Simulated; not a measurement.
# C₂H₅F₂NO: single points with varied inputs, part 2 of 2

Gaussian basis; the settings change from run to run. Earlier steps stand in the parts before.

### 8 PBE0-DH/x2c-TZVPPall

This run has atoms shaken by 0.03 Å, a grid of angular degree 11.

in.yaml

```yaml
crystal:
  periodic: [false, false, false]
  atoms:
    - {symbol: N, position_ang: [0.332415, -1.241316, -0.515838]}
    - {symbol: C, position_ang: [0.600665, -0.031362, 0.348740]}
    - {symbol: C, position_ang: [-0.506856, 0.934721, 0.102290]}
    - {symbol: O, position_ang: [-1.680963, 0.374168, 0.101268]}
    - {symbol: F, position_ang: [-0.250759, 1.595868, -1.057347]}
    - {symbol: F, position_ang: [-0.577162, 1.881931, 1.045202]}
    - {symbol: H, position_ang: [0.706312, -1.066071, -1.403067]}
    - {symbol: H, position_ang: [0.836328, -2.011388, -0.107039]}
    - {symbol: H, position_ang: [0.531934, -0.379135, 1.447418]}
    - {symbol: H, position_ang: [1.578539, 0.450952, 0.210962]}
    - {symbol: H, position_ang: [-1.517733, -0.493087, -0.210962]}
basis:
  gaussian: {orbitals: x2c-TZVPPall, final_grid: {core_spheres: 5, valence_spheres: 4, degree: 11}}
hamiltonian: {xc: {name: PBE0-DH}}
output: {forces: true}
```

The run is started by

```bash
> dft run in.yaml --threads 4 --pin off --events-out ev --progress --plain --max-ram 10444MiB
```

The program printed, shortened:

```text
Functional definition: PBE0-DH
  name "PBE0-DH"
  cite "Brémond & Adamo, J. Chem. Phys. 135, 024106 (2011) doi:10.1063/1.3604569"
  cite "Perdew, Burke & Ernzerhof, Phys. Rev. Lett. 77, 3865 (1996) doi:10.1103/PhysRevLett.77.3865"
[...]
1595 factors; integrals over basis functions are off by at most 9.9e-4 eV
[...]
mean field -11122.37055848 eV, -408.7395790105 hartree, gradient 2.7e-6 eV, S^2 0.000000; 0 other end points of the search recorded, 0 dependent functions left out
6 core orbitals not correlated: weight in the atoms' cores, before any rotation towards them, 1.000 or more for the frozen orbitals, at most 0.000 for the correlated occupied ones
reference -11122.37056900 eV, -408.7395793971 hartree; 19, 19 occupied and 231, 231 virtual orbitals, 1595 factors
second order -41.88497514 eV of doubles, -0.00000000 eV of singles
[...]
Atom 1 at     0.600665    -0.031362     0.348740 Å, force     0.298000    -2.021426     1.357775 eV/Å
Atom 2 at    -0.506856     0.934721     0.102290 Å, force     0.579030     1.367783     0.578134 eV/Å
Atom 3 at    -1.680963     0.374168     0.101268 Å, force    -1.809459     0.212473    -0.172524 eV/Å
Atom 4 at    -0.250759     1.595868    -1.057347 Å, force    -0.023999     0.069564    -0.302436 eV/Å
Atom 5 at    -0.577162     1.881931     1.045202 Å, force     0.727742     0.538971     0.318011 eV/Å
Atom 6 at     0.706312    -1.066071    -1.403067 Å, force     0.489105     0.161621    -1.400029 eV/Å
Atom 7 at     0.836328    -2.011388    -0.107039 Å, force    -0.073940    -0.080124    -0.203918 eV/Å
Atom 8 at     0.531934    -0.379135     1.447418 Å, force     0.052598     0.707635    -1.840175 eV/Å
Atom 9 at     1.578539     0.450952     0.210962 Å, force    -0.261789    -0.230187    -0.078724 eV/Å
Atom 10 at    -1.517733    -0.493087    -0.210962 Å, force    -0.079782    -1.817099    -0.567763 eV/Å
Dipole moment:     0.588136    -0.702949    -0.030365 e Å
```

It took 12 s on 4 threads of Arm Neoverse V1, shared host; peak memory 0.8 GiB.

Largest force 2.558 eV/Å, dipole 4.40 D.

### 9 revPBE0/6-31G*

Set apart from the defaults: charge +1, multiplicity 2, restricted open-shell orbitals.

in.yaml

```yaml
crystal:
  periodic: [false, false, false]
  atoms:
    - {symbol: N, position_ang: [0.380964, -1.212597, -0.472304]}
    - {symbol: C, position_ang: [0.609021, -0.055787, 0.374940]}
    - {symbol: C, position_ang: [-0.517283, 0.936008, 0.126490]}
    - {symbol: O, position_ang: [-1.725655, 0.345592, 0.081758]}
    - {symbol: F, position_ang: [-0.269193, 1.596057, -1.051332]}
    - {symbol: F, position_ang: [-0.525086, 1.887613, 1.078834]}
    - {symbol: H, position_ang: [0.710636, -1.051294, -1.415184]}
    - {symbol: H, position_ang: [0.840910, -2.037113, -0.114923]}
    - {symbol: H, position_ang: [0.540440, -0.359740, 1.420541]}
    - {symbol: H, position_ang: [1.565875, 0.454323, 0.223763]}
    - {symbol: H, position_ang: [-1.545030, -0.560059, -0.232083]}
basis:
  gaussian: {orbitals: "6-31G*"}
total_charge: 1
magnetization: {spin_polarized: false, initial_magnetization: 1}
hamiltonian: {xc: {name: revPBE0}}
output: {forces: true}
```

Same command.

The program printed, shortened:

```text
Functional definition: revPBE0
  name "revPBE0"
  cite "Zhang & Yang, Phys. Rev. Lett. 80, 890 (1998) doi:10.1103/PhysRevLett.80.890"
  cite "Adamo & Barone, J. Chem. Phys. 110, 6158 (1999) doi:10.1063/1.478522"
  cite "Perdew, Burke & Ernzerhof, Phys. Rev. Lett. 77, 3865 (1996) doi:10.1103/PhysRevLett.77.3865"
[...]
966 factors; integrals over basis functions are off by at most 8.0e-4 eV
[...]
mean field -11110.60355931 eV, -408.3071497671 hartree, gradient 6.4e-6 eV, S^2 0.750000; 3 other end points of the search recorded, 0 dependent functions left out
[...]
reference -11110.60357598 eV, -408.3071503797 hartree; 25, 24 occupied and 75, 76 virtual orbitals, 966 factors
Total energy: -11110.60357598 eV, -408.3071503797 hartree
Atom 0 at     0.380964    -1.212597    -0.472304 Å, force     3.019508     1.791147     0.613122 eV/Å
Atom 1 at     0.609021    -0.055787     0.374940 Å, force    -0.910289    -1.890063     0.853822 eV/Å
Atom 2 at    -0.517283     0.936008     0.126490 Å, force    -0.689485     3.476422    -0.673507 eV/Å
Atom 3 at    -1.725655     0.345592     0.081758 Å, force     0.136247    -0.616991     0.268543 eV/Å
Atom 4 at    -0.269193     1.596057    -1.051332 Å, force     0.146483    -0.755928     0.301159 eV/Å
Atom 5 at    -0.525086     1.887613     1.078834 Å, force     0.080699    -0.895646    -0.285242 eV/Å
Atom 6 at     0.710636    -1.051294    -1.415184 Å, force    -0.612335     0.026851    -0.979179 eV/Å
Atom 7 at     0.840910    -2.037113    -0.114923 Å, force    -0.610541    -1.092073     0.380579 eV/Å
Atom 8 at     0.540440    -0.359740     1.420541 Å, force     0.133331    -0.139490     0.093345 eV/Å
Atom 9 at     1.565875     0.454323     0.223763 Å, force     0.261106     0.103237    -0.569276 eV/Å
Atom 10 at    -1.545030    -0.560059    -0.232083 Å, force    -0.954722    -0.007467    -0.003367 eV/Å
Dipole moment:     0.937797    -1.564669    -0.184434 e Å
```

Wall time 3.7 s (4 threads of Arm Neoverse V1, shared host).

Largest force 3.608 eV/Å.

### 10 PBE-QIDH/def2-mTZVP

Options: coordinates scaled by 1.12, the search for lower states set to off.

in.yaml

```yaml
crystal:
  periodic: [false, false, false]
  atoms:
    - {symbol: N, position_ang: [0.426679, -1.358109, -0.528981]}
    - {symbol: C, position_ang: [0.682103, -0.062482, 0.419933]}
    - {symbol: C, position_ang: [-0.579357, 1.048329, 0.141668]}
    - {symbol: O, position_ang: [-1.932733, 0.387062, 0.091569]}
    - {symbol: F, position_ang: [-0.301496, 1.787583, -1.177492]}
    - {symbol: F, position_ang: [-0.588096, 2.114126, 1.208294]}
    - {symbol: H, position_ang: [0.795912, -1.177449, -1.585006]}
    - {symbol: H, position_ang: [0.941820, -2.281567, -0.128714]}
    - {symbol: H, position_ang: [0.605293, -0.402909, 1.591006]}
    - {symbol: H, position_ang: [1.753780, 0.508842, 0.250614]}
    - {symbol: H, position_ang: [-1.730434, -0.627266, -0.259933]}
basis:
  gaussian: {orbitals: def2-mTZVP}
hamiltonian: {xc: {name: PBE-QIDH}}
scf: {lower_state_search: off}
output: {forces: true}
```

Same command.

The program printed, shortened:

```text
Functional definition: PBE-QIDH
  name "PBE-QIDH"
  cite "Brémond, Sancho-García, Pérez-Jiménez & Adamo, J. Chem. Phys. 141, 031101 (2014) doi:10.1063/1.4890314"
  cite "Perdew, Burke & Ernzerhof, Phys. Rev. Lett. 77, 3865 (1996) doi:10.1103/PhysRevLett.77.3865"
[...]
1195 factors; integrals over basis functions are off by at most 1.1e-3 eV
[...]
mean field -11100.46587674 eV, -407.9345968043 hartree, gradient 6.0e-6 eV, S^2 0.000000; 0 other end points of the search recorded, 0 dependent functions left out
6 core orbitals not correlated: weight in the atoms' cores, before any rotation towards them, 1.000 or more for the frozen orbitals, at most 0.000 for the correlated occupied ones
reference -11100.46588657 eV, -407.9345971653 hartree; 19, 19 occupied and 109, 109 virtual orbitals, 1195 factors
second order -33.36909606 eV of doubles, -0.00000000 eV of singles
[...]
Atom 2 at    -0.579357     1.048329     0.141668 Å, force    -0.781165    -0.209969    -0.267685 eV/Å
Atom 3 at    -1.932733     0.387062     0.091569 Å, force     5.065499    -0.926216    -0.968447 eV/Å
Atom 4 at    -0.301496     1.787583    -1.177492 Å, force    -0.928439    -2.175756     4.157409 eV/Å
Atom 5 at    -0.588096     2.114126     1.208294 Å, force    -0.087451    -3.597570    -3.711700 eV/Å
Atom 6 at     0.795912    -1.177449    -1.585006 Å, force    -0.922014    -0.431316     3.764408 eV/Å
Atom 7 at     0.941820    -2.281567    -0.128714 Å, force    -1.433759     3.410183    -1.237565 eV/Å
Atom 8 at     0.605293    -0.402909     1.591006 Å, force     0.052259     0.898229    -3.322000 eV/Å
Atom 9 at     1.753780     0.508842     0.250614 Å, force    -3.061645    -1.533059     0.324310 eV/Å
Atom 10 at    -1.730434    -0.627266    -0.259933 Å, force    -0.148985     3.803956     1.252404 eV/Å
Dipole moment:     0.656179    -0.900261    -0.001744 e Å
Checks for a lower state left out: starts, cluster_reference, orbital_swaps, neighbouring_geometries, increment
```

It took 6 s on 4 threads of Arm Neoverse V1, shared host.

Largest force 5.240 eV/Å, dipole 5.35 D.

### 11 The runs in one table

| level | charge | multiplicity | geometry | functions | energy (eV) | time |
| --- | --- | --- | --- | --- | --- | --- |
| RPBE/def2-mTZVPP | 0 | 1 | relaxed | 159 | -11130.270 | 1.6 s |
| PBEsol/aug-cc-pVDZ | 0 | 1 | relaxed | 183 | -11079.472 | 11 s |
| wB97X-V/def2-mTZVP | 0 | 1 | relaxed | 134 | -11127.348 | 4.5 s |
| PBEsol/aug-cc-pVTZ | 0 | 1 | relaxed | 391 | -11082.446 | 4.6 s |
| PBE-QIDH/pcseg-2 | 0 | 3 | relaxed | 250 | -11111.300 | 34 s |
| PBEsol/aug-cc-pVTZ | 0 | 1 | shaken | 391 | -11081.690 | 4.9 s |
| PBE0-DH/x2c-TZVPPall | 0 | 1 | shaken | 256 | -11127.606 | 12 s |
| revPBE0/6-31G* | 1 | 2 | relaxed | 100 | -11110.604 | 3.7 s |
| PBE-QIDH/def2-mTZVP | 0 | 1 | scaled | 134 | -11111.589 | 6 s |

### 12 Results

The summary covers parts 1 to 2.

| quantity | value |
| --- | --- |
| runs | 9 |
| quickest | RPBE/def2-mTZVPP, 1.6 s |
| slowest | PBE-QIDH/pcseg-2, 34 s |
| spread of total energies, same state and geometry | 50.8 eV |
| dipole, same state and geometry | 4.23 to 4.31 D |

What this shows: Run time spans a factor of 21, from RPBE/def2-mTZVPP to PBE-QIDH/pcseg-2. The jobs differ in tasks and options as well as level. Total energies at one charge and spin differ by 51 eV between levels, so only differences within one level mean anything. At the PBE0-D4/def2-TZVP geometry and in the same state, the sound runs without point charges leave forces up to 1.44 eV/Å (RPBE/def2-mTZVPP), against 5.2 eV/Å where the atoms were moved.
